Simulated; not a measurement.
# BSiN (triplet): wB97M-V, HSE06, B2PLYP, RPA-PBE over vertical spin and charge gaps and displaced geometries, cc-pVDZ

Aim: run BSiN (triplet) with these functionals over vertical spin and charge gaps and displaced geometries, and hold them against the top wave-function level at the same points.

The runs use an electronic-structure code, Gaussian basis; cc-pVDZ, all electrons in the functionals, frozen cores in the correlation of double hybrids and RPA.

Plan: wB97M-V, HSE06, B2PLYP, RPA-PBE, at charge 0, triplet; charge 0, singlet; charge 0, quintet; charge 1, doublet; charge 1, quartet; displaced geometry v1; displaced geometry v2 (not every functional at every point).

24 further runs of the same task are left out: 10 that didn't finish, 14 set aside as unsound or not needed.

## 1. What is computed

The geometry is a PBE0/def2-TZVP stationary point (not a proven minimum).

3 atoms, charge 0, spin multiplicity 3.

Atoms are counted from 1 here; the program's logs count them from 0.

Bond lengths: B1–Si2 1.862 Å, Si2–N3 1.606 Å. Angles: B1–Si2–N3 180.0°.

No dispersion term is added; wB97M-V holds VV10 nonlocal correlation. HSE06 is the plane-wave form.

The geometry shown and the zero of energy belong to the point charge 0, triplet. The yardstick, UCCSD(T), and other wave-function levels (R restricted, U unrestricted, valence and pair active spaces) come from earlier runs.

## 2. wB97M-V, charge 0, triplet

File in.yaml:

```yaml
crystal:
  periodic: [false, false, false]
  atoms:
    - {symbol: B, position_ang: [0.000000, 0.000000, 1.776800]}
    - {symbol: Si, position_ang: [0.000000, 0.000000, -0.085500]}
    - {symbol: N, position_ang: [0.000000, 0.000000, -1.691300]}
basis:
  gaussian: {orbitals: cc-pVDZ}
magnetization: {spin_polarized: true, initial_magnetization: 2}
hamiltonian: {xc: {name: wB97M-V}}
output: {orbitals: {seedname: orbitals}}
```

Launch:

```bash
> dft run in.yaml --threads 1 --pin off --events-out ev --progress --plain --max-ram 2393MiB
```

Log (excerpt; [...] marks lines left out):

```text
Functional definition: wB97M-V
  name "wB97M-V"
  cite "Mardirossian & Head-Gordon, J. Chem. Phys. 144, 214110 (2016) doi:10.1063/1.4952647"
  cite "Becke, J. Chem. Phys. 107, 8554 (1997) doi:10.1063/1.475007"
  cite "Vydrov & Van Voorhis, J. Chem. Phys. 133, 244103 (2010) doi:10.1063/1.3521275"
  # Of w^i u^j: cxij and so on, Table III.
[...]
  gx(w, u) = 1 - cx + cx01*u + cx10*w
  gss(w, u) = css00 + css04*u^4 + css10*w + css20*w^2 + css43*w^4*u^3
  gos(w, u) = cos00 + cos10*w + (cos20 + cos21*u)*w^2 + (cos60 + cos61*u)*w^6
[...]
      + integral(e_c_pw_mod_opposite_spin*gos(b97_w_opposite, b97_u_opposite)) + vv10(b, c)
454 factors; integrals over basis functions are off by at most 1.1e-3 eV
139 factors; integrals over basis functions are off by at most 1.5e-5 eV
[...]
mean field -10034.55787797 eV, -368.7632003477 hartree, gradient 1.5e-5 eV, S^2 2.455201; 4 other end points of the search recorded, 0 dependent functions left out
reference -10034.55790771 eV, -368.7632014407 hartree; 14, 12 occupied and 32, 34 virtual orbitals, 454 factors
Total energy: -10034.55790771 eV, -368.7632014407 hartree
```

Wall time 14 s (1 thread of Arm Neoverse V2, shared host).

From the report: ⟨S²⟩ of the determinant 2.455 (pure triplet: 2.00).

## 3. wB97M-V, charge 0, singlet

in.yaml: that of step 2 with these lines changed.

```diff
@@ -8,3 +8,3 @@
   gaussian: {orbitals: cc-pVDZ}
-magnetization: {spin_polarized: true, initial_magnetization: 2}
+magnetization: {spin_polarized: true, initial_magnetization: 0}
 hamiltonian: {xc: {name: wB97M-V}}
```

The command is unchanged.

Log (excerpt; [...] marks lines left out):

```text
Functional definition: wB97M-V
  name "wB97M-V"
  cite "Mardirossian & Head-Gordon, J. Chem. Phys. 144, 214110 (2016) doi:10.1063/1.4952647"
  cite "Becke, J. Chem. Phys. 107, 8554 (1997) doi:10.1063/1.475007"
  cite "Vydrov & Van Voorhis, J. Chem. Phys. 133, 244103 (2010) doi:10.1063/1.3521275"
  # Of w^i u^j: cxij and so on, Table III.
[...]
  gx(w, u) = 1 - cx + cx01*u + cx10*w
  gss(w, u) = css00 + css04*u^4 + css10*w + css20*w^2 + css43*w^4*u^3
  gos(w, u) = cos00 + cos10*w + (cos20 + cos21*u)*w^2 + (cos60 + cos61*u)*w^6
[...]
      + integral(e_c_pw_mod_opposite_spin*gos(b97_w_opposite, b97_u_opposite)) + vv10(b, c)
454 factors; integrals over basis functions are off by at most 1.1e-3 eV
139 factors; integrals over basis functions are off by at most 1.5e-5 eV
[...]
mean field -10034.77276028 eV, -368.7710971272 hartree, gradient 7.7e-6 eV, S^2 0.375612; 3 other end points of the search recorded, 0 dependent functions left out
reference -10034.77279085 eV, -368.7710982503 hartree; 13, 13 occupied and 33, 33 virtual orbitals, 454 factors
Total energy: -10034.77279085 eV, -368.7710982503 hartree
```

It took 14 s on 1 thread of Arm Neoverse V2, shared host.

From the report: ⟨S²⟩ of the determinant 0.376 (pure singlet: 0.00).

From charge 0, triplet: -5.0 kcal/mol.

## 4. wB97M-V, charge 0, quintet

in.yaml: that of step 3 with these lines changed.

```diff
@@ -8,3 +8,3 @@
   gaussian: {orbitals: cc-pVDZ}
-magnetization: {spin_polarized: true, initial_magnetization: 0}
+magnetization: {spin_polarized: true, initial_magnetization: 4}
 hamiltonian: {xc: {name: wB97M-V}}
```

The command is unchanged.

Log (excerpt; [...] marks lines left out):

```text
Functional definition: wB97M-V
  name "wB97M-V"
  cite "Mardirossian & Head-Gordon, J. Chem. Phys. 144, 214110 (2016) doi:10.1063/1.4952647"
  cite "Becke, J. Chem. Phys. 107, 8554 (1997) doi:10.1063/1.475007"
  cite "Vydrov & Van Voorhis, J. Chem. Phys. 133, 244103 (2010) doi:10.1063/1.3521275"
  # Of w^i u^j: cxij and so on, Table III.
[...]
  gx(w, u) = 1 - cx + cx01*u + cx10*w
  gss(w, u) = css00 + css04*u^4 + css10*w + css20*w^2 + css43*w^4*u^3
  gos(w, u) = cos00 + cos10*w + (cos20 + cos21*u)*w^2 + (cos60 + cos61*u)*w^6
[...]
      + integral(e_c_pw_mod_opposite_spin*gos(b97_w_opposite, b97_u_opposite)) + vv10(b, c)
454 factors; integrals over basis functions are off by at most 1.1e-3 eV
139 factors; integrals over basis functions are off by at most 1.5e-5 eV
[...]
mean field -10033.91756039 eV, -368.7396691108 hartree, gradient 2.1e-5 eV, S^2 6.020447; 1 other end points of the search recorded, 0 dependent functions left out
reference -10033.91758992 eV, -368.7396701958 hartree; 15, 11 occupied and 31, 35 virtual orbitals, 454 factors
Total energy: -10033.91758992 eV, -368.7396701958 hartree
```

It took 5.5 s on 1 thread of Arm Neoverse V2, shared host.

From the report: ⟨S²⟩ of the determinant 6.020 (pure quintet: 6.00).

From charge 0, triplet: +14.8 kcal/mol.

## 5. wB97M-V, charge 1, doublet

in.yaml: that of step 4 with these lines changed.

```diff
@@ -8,3 +8,4 @@
   gaussian: {orbitals: cc-pVDZ}
-magnetization: {spin_polarized: true, initial_magnetization: 4}
+total_charge: 1
+magnetization: {spin_polarized: true, initial_magnetization: 1}
 hamiltonian: {xc: {name: wB97M-V}}
```

Launched as before.

Log (excerpt; [...] marks lines left out):

```text
Functional definition: wB97M-V
  name "wB97M-V"
  cite "Mardirossian & Head-Gordon, J. Chem. Phys. 144, 214110 (2016) doi:10.1063/1.4952647"
  cite "Becke, J. Chem. Phys. 107, 8554 (1997) doi:10.1063/1.475007"
  cite "Vydrov & Van Voorhis, J. Chem. Phys. 133, 244103 (2010) doi:10.1063/1.3521275"
  # Of w^i u^j: cxij and so on, Table III.
[...]
  gx(w, u) = 1 - cx + cx01*u + cx10*w
  gss(w, u) = css00 + css04*u^4 + css10*w + css20*w^2 + css43*w^4*u^3
  gos(w, u) = cos00 + cos10*w + (cos20 + cos21*u)*w^2 + (cos60 + cos61*u)*w^6
[...]
      + integral(e_c_pw_mod_opposite_spin*gos(b97_w_opposite, b97_u_opposite)) + vv10(b, c)
454 factors; integrals over basis functions are off by at most 1.1e-3 eV
139 factors; integrals over basis functions are off by at most 1.5e-5 eV
[...]
mean field -10025.58514501 eV, -368.4334584936 hartree, gradient 9.8e-6 eV, S^2 1.875751; 11 other end points of the search recorded, 0 dependent functions left out
reference -10025.58517618 eV, -368.4334596387 hartree; 13, 12 occupied and 33, 34 virtual orbitals, 454 factors
Total energy: -10025.58517618 eV, -368.4334596387 hartree
```

Wall time 31 s (1 thread of Arm Neoverse V2, shared host).

From the report: ⟨S²⟩ of the determinant 1.876 (pure doublet: 0.75). The determinant is far from a pure spin state, so its energy mixes those of several spin states (harmless only where they are near-degenerate, as at dissociation).

From charge 0, triplet: +206.9 kcal/mol.

## 6. wB97M-V, charge 1, quartet

in.yaml: that of step 5 with these lines changed.

```diff
@@ -9,4 +9,4 @@
 total_charge: 1
-magnetization: {spin_polarized: true, initial_magnetization: 1}
+magnetization: {spin_polarized: true, initial_magnetization: 3}
 hamiltonian: {xc: {name: wB97M-V}}
-output: {orbitals: {seedname: orbitals}}
+output: {forces: true, orbitals: {seedname: orbitals}}
```

The command is unchanged.

Log (excerpt; [...] marks lines left out):

```text
Functional definition: wB97M-V
  name "wB97M-V"
  cite "Mardirossian & Head-Gordon, J. Chem. Phys. 144, 214110 (2016) doi:10.1063/1.4952647"
  cite "Becke, J. Chem. Phys. 107, 8554 (1997) doi:10.1063/1.475007"
  cite "Vydrov & Van Voorhis, J. Chem. Phys. 133, 244103 (2010) doi:10.1063/1.3521275"
  # Of w^i u^j: cxij and so on, Table III.
[...]
  gx(w, u) = 1 - cx + cx01*u + cx10*w
  gss(w, u) = css00 + css04*u^4 + css10*w + css20*w^2 + css43*w^4*u^3
  gos(w, u) = cos00 + cos10*w + (cos20 + cos21*u)*w^2 + (cos60 + cos61*u)*w^6
[...]
      + integral(e_c_pw_mod_opposite_spin*gos(b97_w_opposite, b97_u_opposite)) + vv10(b, c)
454 factors; integrals over basis functions are off by at most 1.1e-3 eV
139 factors; integrals over basis functions are off by at most 1.5e-5 eV
[...]
mean field -10024.98422494 eV, -368.4113750883 hartree, gradient 2.3e-5 eV, S^2 3.775440; 6 other end points of the search recorded, 0 dependent functions left out
[...]
reference -10024.98425625 eV, -368.4113762389 hartree; 14, 11 occupied and 32, 35 virtual orbitals, 454 factors
Total energy: -10024.98425625 eV, -368.4113762389 hartree
Atom 0 at     0.000000     0.000000     1.776800 Å, force    -0.000000     0.000000     1.803207 eV/Å
Atom 1 at     0.000000     0.000000    -0.085500 Å, force     0.000000     0.000000     0.359510 eV/Å
Atom 2 at     0.000000     0.000000    -1.691300 Å, force    -0.000000    -0.000000    -2.162717 eV/Å
Dipole moment:     0.000000     0.000000     0.997430 e Å
```

Run time: 15 s. Hardware: 1 thread of Arm Neoverse V2, shared host.

From the report: ⟨S²⟩ of the determinant 3.775 (pure quartet: 3.75).

From charge 0, triplet: +220.8 kcal/mol.

## 7. wB97M-V, displaced geometry v1

File in.yaml:

```yaml
crystal:
  periodic: [false, false, false]
  atoms:
    - {symbol: B, position_ang: [-0.015433, -0.009008, 1.798440]}
    - {symbol: Si, position_ang: [-0.016266, -0.025151, -0.075013]}
    - {symbol: N, position_ang: [0.031698, 0.034159, -1.723427]}
basis:
  gaussian: {orbitals: cc-pVDZ}
magnetization: {spin_polarized: true, initial_magnetization: 2}
hamiltonian: {xc: {name: wB97M-V}}
output: {orbitals: {seedname: orbitals}}
```

Same command.

Log (excerpt; [...] marks lines left out):

```text
Functional definition: wB97M-V
  name "wB97M-V"
  cite "Mardirossian & Head-Gordon, J. Chem. Phys. 144, 214110 (2016) doi:10.1063/1.4952647"
  cite "Becke, J. Chem. Phys. 107, 8554 (1997) doi:10.1063/1.475007"
  cite "Vydrov & Van Voorhis, J. Chem. Phys. 133, 244103 (2010) doi:10.1063/1.3521275"
  # Of w^i u^j: cxij and so on, Table III.
[...]
  gx(w, u) = 1 - cx + cx01*u + cx10*w
  gss(w, u) = css00 + css04*u^4 + css10*w + css20*w^2 + css43*w^4*u^3
  gos(w, u) = cos00 + cos10*w + (cos20 + cos21*u)*w^2 + (cos60 + cos61*u)*w^6
[...]
      + integral(e_c_pw_mod_opposite_spin*gos(b97_w_opposite, b97_u_opposite)) + vv10(b, c)
454 factors; integrals over basis functions are off by at most 1.1e-3 eV
139 factors; integrals over basis functions are off by at most 1.5e-5 eV
[...]
mean field -10034.52680993 eV, -368.7620586184 hartree, gradient 1.3e-6 eV, S^2 2.534286; 8 other end points of the search recorded, 0 dependent functions left out
reference -10034.52683960 eV, -368.7620597089 hartree; 14, 12 occupied and 32, 34 virtual orbitals, 454 factors
Total energy: -10034.52683960 eV, -368.7620597089 hartree
```

Run time: 48 s. Hardware: 1 thread of Arm Neoverse V2, shared host.

From the report: ⟨S²⟩ of the determinant 2.534 (pure triplet: 2.00). The determinant is far from a pure spin state, so its energy mixes those of several spin states (harmless only where they are near-degenerate, as at dissociation).

From charge 0, triplet: +0.7 kcal/mol.

## 8. wB97M-V, displaced geometry v2

File in.yaml:

```yaml
crystal:
  periodic: [false, false, false]
  atoms:
    - {symbol: B, position_ang: [0.084376, 0.005225, 1.771798]}
    - {symbol: Si, position_ang: [-0.080498, 0.013599, -0.078909]}
    - {symbol: N, position_ang: [-0.003878, -0.018825, -1.692889]}
basis:
  gaussian: {orbitals: cc-pVDZ}
magnetization: {spin_polarized: true, initial_magnetization: 2}
hamiltonian: {xc: {name: wB97M-V}}
output: {forces: true, orbitals: {seedname: orbitals}}
```

Launched as before.

Log (excerpt; [...] marks lines left out):

```text
Functional definition: wB97M-V
  name "wB97M-V"
  cite "Mardirossian & Head-Gordon, J. Chem. Phys. 144, 214110 (2016) doi:10.1063/1.4952647"
  cite "Becke, J. Chem. Phys. 107, 8554 (1997) doi:10.1063/1.475007"
  cite "Vydrov & Van Voorhis, J. Chem. Phys. 133, 244103 (2010) doi:10.1063/1.3521275"
  # Of w^i u^j: cxij and so on, Table III.
[...]
  gx(w, u) = 1 - cx + cx01*u + cx10*w
  gss(w, u) = css00 + css04*u^4 + css10*w + css20*w^2 + css43*w^4*u^3
  gos(w, u) = cos00 + cos10*w + (cos20 + cos21*u)*w^2 + (cos60 + cos61*u)*w^6
[...]
      + integral(e_c_pw_mod_opposite_spin*gos(b97_w_opposite, b97_u_opposite)) + vv10(b, c)
454 factors; integrals over basis functions are off by at most 1.1e-3 eV
139 factors; integrals over basis functions are off by at most 1.5e-5 eV
[...]
mean field -10034.54996521 eV, -368.7629095592 hartree, gradient 1.6e-9 eV, S^2 2.475202; 7 other end points of the search recorded, 0 dependent functions left out
[...]
reference -10034.54999499 eV, -368.7629106536 hartree; 14, 12 occupied and 32, 34 virtual orbitals, 454 factors
Total energy: -10034.54999499 eV, -368.7629106536 hartree
Atom 0 at     0.084376     0.005225     1.771798 Å, force    -0.042253     0.009291     0.145288 eV/Å
Atom 1 at    -0.080498     0.013599    -0.078909 Å, force     0.115326    -0.024839    -0.351344 eV/Å
Atom 2 at    -0.003878    -0.018825    -1.692889 Å, force    -0.073074     0.015548     0.206056 eV/Å
Dipole moment:    -0.035117     0.013422     0.614970 e Å
```

It took 34 s on 1 thread of Arm Neoverse V2, shared host.

From the report: ⟨S²⟩ of the determinant 2.475 (pure triplet: 2.00).

From charge 0, triplet: +0.2 kcal/mol.

## 9. HSE06, charge 0, triplet

File in.yaml:

```yaml
crystal:
  periodic: [false, false, false]
  atoms:
    - {symbol: B, position_ang: [0.000000, 0.000000, 1.776800]}
    - {symbol: Si, position_ang: [0.000000, 0.000000, -0.085500]}
    - {symbol: N, position_ang: [0.000000, 0.000000, -1.691300]}
basis:
  gaussian: {orbitals: cc-pVDZ}
magnetization: {spin_polarized: true, initial_magnetization: 2}
hamiltonian: {xc: {name: HSE06}}
```

Same command.

Log (excerpt; [...] marks lines left out):

```text
Functional definition: HSE06
  name "HSE06"
  cite "Heyd, Scuseria & Ernzerhof, J. Chem. Phys. 118, 8207 (2003) doi:10.1063/1.1564060"
  cite "Krukau, Vydrov, Izmaylov & Scuseria, J. Chem. Phys. 125, 224106 (2006) doi:10.1063/1.2404663"
  cite "Heyd & Scuseria, J. Chem. Phys. 120, 7274 (2004) doi:10.1063/1.1668634"
  cite "Ernzerhof & Perdew, J. Chem. Phys. 109, 3313 (1998) doi:10.1063/1.476928"
  cite "Perdew, Burke & Ernzerhof, Phys. Rev. Lett. 77, 3865 (1996) doi:10.1103/PhysRevLett.77.3865"
  parent pbe
[...]
  # The whole range is PBE's own exchange, as in plane waves. The composition of these papers is wPBEh.
[...]
454 factors; integrals over basis functions are off by at most 1.1e-3 eV
48 factors; integrals over basis functions are off by at most 1.7e-6 eV
[...]
mean field -10029.75780609 eV, -368.5868009596 hartree, gradient 2.5e-5 eV, S^2 2.438798; 8 other end points of the search recorded, 0 dependent functions left out
reference -10029.75783356 eV, -368.5868019692 hartree; 14, 12 occupied and 32, 34 virtual orbitals, 454 factors
Total energy: -10029.75783356 eV, -368.5868019692 hartree
```

It took 6.5 s on 1 thread of Arm Neoverse V2, shared host.

From the report: ⟨S²⟩ of the determinant 2.439 (pure triplet: 2.00).

## 10. HSE06, charge 0, singlet

in.yaml: that of step 9 with these lines changed.

```diff
@@ -8,3 +8,3 @@
   gaussian: {orbitals: cc-pVDZ}
-magnetization: {spin_polarized: true, initial_magnetization: 2}
+magnetization: {spin_polarized: true, initial_magnetization: 0}
 hamiltonian: {xc: {name: HSE06}}
```

Same command.

Log (excerpt; [...] marks lines left out):

```text
Functional definition: HSE06
  name "HSE06"
  cite "Heyd, Scuseria & Ernzerhof, J. Chem. Phys. 118, 8207 (2003) doi:10.1063/1.1564060"
  cite "Krukau, Vydrov, Izmaylov & Scuseria, J. Chem. Phys. 125, 224106 (2006) doi:10.1063/1.2404663"
  cite "Heyd & Scuseria, J. Chem. Phys. 120, 7274 (2004) doi:10.1063/1.1668634"
  cite "Ernzerhof & Perdew, J. Chem. Phys. 109, 3313 (1998) doi:10.1063/1.476928"
  cite "Perdew, Burke & Ernzerhof, Phys. Rev. Lett. 77, 3865 (1996) doi:10.1103/PhysRevLett.77.3865"
  parent pbe
[...]
  # The whole range is PBE's own exchange, as in plane waves. The composition of these papers is wPBEh.
[...]
454 factors; integrals over basis functions are off by at most 1.1e-3 eV
48 factors; integrals over basis functions are off by at most 1.7e-6 eV
[...]
mean field -10029.79787973 eV, -368.5882736391 hartree, gradient 4.1e-5 eV, S^2 0.999549; 16 other end points of the search recorded, 0 dependent functions left out
reference -10029.79790647 eV, -368.5882746215 hartree; 13, 13 occupied and 33, 33 virtual orbitals, 454 factors
Total energy: -10029.79790647 eV, -368.5882746215 hartree
```

Wall time 9 s (1 thread of Arm Neoverse V2, shared host).

From the report: ⟨S²⟩ of the determinant 1.000 (pure singlet: 0.00). The determinant is far from a pure spin state, so its energy mixes those of several spin states (harmless only where they are near-degenerate, as at dissociation).

From charge 0, triplet: -0.9 kcal/mol.

## 11. HSE06, charge 0, quintet

in.yaml: that of step 10 with these lines changed.

```diff
@@ -8,3 +8,3 @@
   gaussian: {orbitals: cc-pVDZ}
-magnetization: {spin_polarized: true, initial_magnetization: 0}
+magnetization: {spin_polarized: true, initial_magnetization: 4}
 hamiltonian: {xc: {name: HSE06}}
```

Launched as before.

Log (excerpt; [...] marks lines left out):

```text
Functional definition: HSE06
  name "HSE06"
  cite "Heyd, Scuseria & Ernzerhof, J. Chem. Phys. 118, 8207 (2003) doi:10.1063/1.1564060"
  cite "Krukau, Vydrov, Izmaylov & Scuseria, J. Chem. Phys. 125, 224106 (2006) doi:10.1063/1.2404663"
  cite "Heyd & Scuseria, J. Chem. Phys. 120, 7274 (2004) doi:10.1063/1.1668634"
  cite "Ernzerhof & Perdew, J. Chem. Phys. 109, 3313 (1998) doi:10.1063/1.476928"
  cite "Perdew, Burke & Ernzerhof, Phys. Rev. Lett. 77, 3865 (1996) doi:10.1103/PhysRevLett.77.3865"
  parent pbe
[...]
  # The whole range is PBE's own exchange, as in plane waves. The composition of these papers is wPBEh.
[...]
454 factors; integrals over basis functions are off by at most 1.1e-3 eV
48 factors; integrals over basis functions are off by at most 1.7e-6 eV
[...]
mean field -10029.10008782 eV, -368.5626302590 hartree, gradient 2.2e-5 eV, S^2 6.018565; 1 other end points of the search recorded, 0 dependent functions left out
reference -10029.10011495 eV, -368.5626312560 hartree; 15, 11 occupied and 31, 35 virtual orbitals, 454 factors
Total energy: -10029.10011495 eV, -368.5626312560 hartree
```

Run time: 1.5 s. Hardware: 1 thread of Arm Neoverse V2, shared host.

From the report: ⟨S²⟩ of the determinant 6.019 (pure quintet: 6.00).

From charge 0, triplet: +15.2 kcal/mol.

## 12. B2PLYP, charge 0, triplet

in.yaml: that of step 11 with these lines changed.

```diff
@@ -8,3 +8,4 @@
   gaussian: {orbitals: cc-pVDZ}
-magnetization: {spin_polarized: true, initial_magnetization: 4}
-hamiltonian: {xc: {name: HSE06}}
+magnetization: {spin_polarized: true, initial_magnetization: 2}
+hamiltonian: {xc: {name: B2PLYP}}
+correlation: {electrons: outside_noble_gas}
```

The command is unchanged.

Log (excerpt; [...] marks lines left out):

```text
Functional definition: B2PLYP
  name "B2PLYP"
  cite "Grimme, J. Chem. Phys. 124, 034108 (2006) doi:10.1063/1.2148954"
  cite "Becke, Phys. Rev. A 38, 3098 (1988) doi:10.1103/PhysRevA.38.3098"
  cite "Lee, Yang & Parr, Phys. Rev. B 37, 785 (1988) doi:10.1103/PhysRevB.37.785"
[...]
454 factors; integrals over basis functions are off by at most 1.1e-3 eV
[...]
mean field -10027.76553923 eV, -368.5135865030 hartree, gradient 2.7e-6 eV, S^2 2.666965; 7 other end points of the search recorded, 0 dependent functions left out
7 core orbitals not correlated: weight in the atoms' cores, before any rotation towards them, 1.000 or more for the frozen orbitals, at most 0.000 for the correlated occupied ones
reference -10027.76565557 eV, -368.5135907784 hartree; 7, 5 occupied and 32, 34 virtual orbitals, 454 factors
second order -9.73022121 eV of doubles, -0.00000000 eV of singles
Total energy: -10030.39281529 eV, -368.6101371176 hartree
```

Run time: 8 s. Hardware: 1 thread of Arm Neoverse V2, shared host.

From the report: ⟨S²⟩ of the determinant 2.667 (pure triplet: 2.00). The determinant is far from a pure spin state, so its energy mixes those of several spin states (harmless only where they are near-degenerate, as at dissociation).

(Part 1 of 2 ends here.)
